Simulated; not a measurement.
# Property card for CdS

CdS:
```
CdS
1.0
    0.00000     2.93890     2.93890
    2.93890     0.00000     2.93890
    2.93890     2.93890     0.00000
S Cd
1 1
Direct
  0.75000   0.75000   0.75000
  0.00000   0.00000   0.00000
```

Space group F-43m (No. 216), zinc blende; conventional cell a = 5.878 Å, b = 5.878 Å, c = 5.878 Å, α = 90.00°, β = 90.00°, γ = 90.00°.

Method: r²SCAN (plane waves, PAW). Structure relaxed to zero pressure with the same functional. Other levels are named where they apply.

Cell and energy:

```
Item                                                          Result
-----------------------------------------------------  -------------
Volume per atom                                             25.38 Å³
Density                                                   4.73 g/cm³
Formation energy from the elements (no fitted shifts)  -0.81 eV/atom
```

Electronic structure:

```
Quantity                                                                                             Result
------------------------------------------------  ---------------------------------------------------------
Band gap                                                                                   1.54 eV (direct)
Valence-band maximum                                                                                   at Γ
Conduction-band minimum                                                                                at Γ
Electron effective mass                                                                 0.15 mₑ (isotropic)
Electron effective mass with spin–orbit coupling                                        0.15 mₑ (isotropic)
Hole effective mass, band 1 of 3 at the edge        0.79 along [100], 3.4 along [110], 1.6 along [111] (mₑ)
Hole effective mass, band 2 of 3 at the edge       0.79 along [100], 0.79 along [110], 1.6 along [111] (mₑ)
Hole effective mass, band 3 of 3 at the edge      0.17 along [100], 0.14 along [110], 0.14 along [111] (mₑ)
HSE06 gap on the r²SCAN cell                                                                        2.11 eV
Gap with spin–orbit coupling                                                                        1.53 eV
```

Mechanics:

```
Property                              Result
----------------------------------  --------
Bulk modulus (Birch–Murnaghan fit)  60.5 GPa
Pressure derivative B′                   4.5
```

Charges:

```
Quantity                    Result
-------------  -------------------
Bader charges  S -0.94, Cd +0.94 e
```

Measured values beside these (the calculation is for a static lattice, so differences also hold thermal and zero-point effects unless the basis says static lattice):

```tsv
quantity	measured	r²SCAN	basis and source
gap (eV)	2.48	1.54 (1.53 with spin–orbit coupling); HSE06 2.11	0 K or low temperature; 4 K; as given in arXiv:1206.3780
a (Å)	5.832	5.878	room temperature; as given in arXiv:1206.3780
```

The r²SCAN relaxation kept the symmetry of its start. The references are the lowest solids computed at this level, not always the standard phases. Scalar-relativistic: spin–orbit coupling is off unless named, which matters more the heavier the elements.

Potentials: the later of the program's two PAW sets.
